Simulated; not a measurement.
# BAs, first-principles data

BAs:
```xyz
2
Lattice="0.0000 2.3839 2.3839 2.3839 0.0000 2.3839 2.3839 2.3839 0.0000" Properties=species:S:1:pos:R:3 pbc="T T T"
B      3.5758     3.5758     3.5758
As     0.0000     0.0000     0.0000
```

Space group F-43m (No. 216), zinc blende; conventional cell a = 4.7678 Å, b = 4.7678 Å, c = 4.7678 Å, α = 90.00°, β = 90.00°, γ = 90.00°.

Method: PBEsol (plane waves, PAW). Structure relaxed to zero pressure with the same functional. Other levels are named where they apply.

Cell and energy:

| Property | Result |
|---|---|
| Volume per atom | 13.55 Å³ |
| Density | 5.25 g/cm³ |
| Formation energy from the elements (no fitted shifts) | -3.6 kJ/mol of atoms |

Electronic structure:

| Property | Result |
|---|---|
| Band gap | 1.08 eV (indirect) |
| Valence-band maximum | at Γ |
| Conduction-band minimum | on the Γ–X line, 80 % of the way from Γ (6 equivalent valleys) |
| Smallest direct gap on the standard path | 3.25 eV |
| Electron effective mass | 0.21, 0.21, 1.1 mₑ (principal values) |
| Hole effective mass, band 1 of 3 at the edge | 0.23 along [100], 1.9 along [110], 0.55 along [111] (mₑ) |
| Hole effective mass, band 2 of 3 at the edge | 0.23 along [100], 0.23 along [110], 0.55 along [111] (mₑ) |
| Hole effective mass, band 3 of 3 at the edge | 0.22 along [100], 0.12 along [110], 0.10 along [111] (mₑ) |
| HSE06 gap on the PBEsol cell | 1.82 eV |
| Gap with spin–orbit coupling | 1.01 eV |

Mechanics:

| Quantity | Result |
|---|---|
| Bulk modulus (Birch–Murnaghan fit) | 140 GPa |
| Pressure derivative B′ | 4.1 |
| Elastic constants (relaxed ions, GPa) | C11 = 278, C12 = 71.7, C44 = 150 |
| Mechanical stability | stable (all eigenvalues of C positive) |
| Hill bulk and shear moduli | 140 and 129 GPa |
| Young's modulus | 296 GPa |
| Poisson's ratio | 0.15 |
| Debye temperature from the elastic constants | 680 K |
| Piezoelectric stress constants (proper, relaxed ions, C/m²) | e14 = e25 = e36 = -0.16 |

Dielectric response:

| Item | Value |
|---|---|
| Electronic dielectric constant ε∞ (DFPT) | 9.87 |
| Born charges (a third of the trace) | B -0.49, As +0.49 e |
| Largest static χ(2) component | 34 pm/V |

Measured values beside these (the calculation is for a static lattice, so differences also hold thermal and zero-point effects unless the basis says static lattice):

| quantity | measured | PBEsol | basis and source |
|---|---|---|---|
| gap (eV) | 1.82 | 1.08 (1.01 with spin–orbit coupling); HSE06 1.82 | indirect, absorption edge; room temperature; sources disagree; as given in Joon Sang Kang, Man Li, Huan Wu et al., Applied Physics Letters (2019), arXiv:1911.11281 |
| a (Å) | 4.777 | 4.768 | room temperature; as given in M J Lucero, T M Henderson, G E Scuseria, Journal of Physics Condensed Matter (2012), arXiv:1111.4515 |
| B₀ (GPa) | 142 | 140 | temperature not stated; as given in PMC11618452 (zinc blende boron arsenide), quoting Tian et al. |
| C11 (GPa) | 285 | 278 | room temperature; as given in Joon Sang Kang, Man Li, Huan Wu et al., Applied Physics Letters (2019), arXiv:1911.11281 |
| C12 (GPa) | 79.5 | 71.7 | room temperature; as given in Joon Sang Kang, Man Li, Huan Wu et al., Applied Physics Letters (2019), arXiv:1911.11281 |
| C44 (GPa) | 149 | 150 | room temperature; sources disagree; as given in Joon Sang Kang, Man Li, Huan Wu et al., Applied Physics Letters (2019), arXiv:1911.11281 |

The PBEsol relaxation kept the symmetry of its start. Signs of piezoelectric constants follow the polarity of the cell as given. The references are the lowest solids computed at this level, not always the standard phases. Scalar-relativistic: spin–orbit coupling is off unless named, which matters more the heavier the elements.

Potentials: the earlier of the program's two PAW sets. The files were generated under PBE; for other functionals the program regenerates the frozen cores, and for LDA and PBEsol the local potential too.
